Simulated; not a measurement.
Results of LC-ωPBE (PAW) for zinc-blende CuBr.

Settings: plane-wave cutoff 460 eV, 8×8×8 k mesh, Fermi–Dirac smearing 0.01 eV, no spin polarisation, scalar-relativistic PAW data made under PBE.

Energies at three volumes about the minimum:

```
V (Å³/atom)  E − E_lowest (meV/atom)
-----------  -----------------------
21.875                          2.96
22.470                          0.00
23.032                          1.67
```

Q: Fit a parabola by hand: where is the minimum, what lattice constant follows, and what is the bulk modulus?

A: Slopes: (0.00 − 2.96)/(22.470 − 21.875) = -4.975 and (1.67 − 0.00)/(23.032 − 22.470) = 2.972 meV/Å³. Curvature E″ = 2 × (2.972 − (-4.975))/(23.032 − 21.875) = 13.737 meV/Å⁶. From the middle of the first interval, the slope vanishes at V0 = 22.1725 − (-4.975)/13.737 = 22.535 Å³/atom. B = V0 E″ = 22.535 × 13.737 meV/Å³ × 0.1602 GPa per meV/Å³ = 49.6 GPa. With 8 atoms in the cube, a = (8 × 22.535)^(1/3) = 5.649 Å. The full Birch–Murnaghan fit to all volumes gives V0 = 22.519 Å³/atom and B0 = 48.6 GPa.

Measured, for comparison: bulk modulus 36.6 GPa (temperature not stated, no zero-point or thermal correction; as tabulated in Gopakumar et al. (2017), arXiv:1612.07068); lattice constant a 5.676 Å (low temperature, extrapolated to low temperature; as tabulated in arXiv:1206.3780). Computed (rounded) less measured: bulk modulus +33 %.

The program is a code for electronic structure.
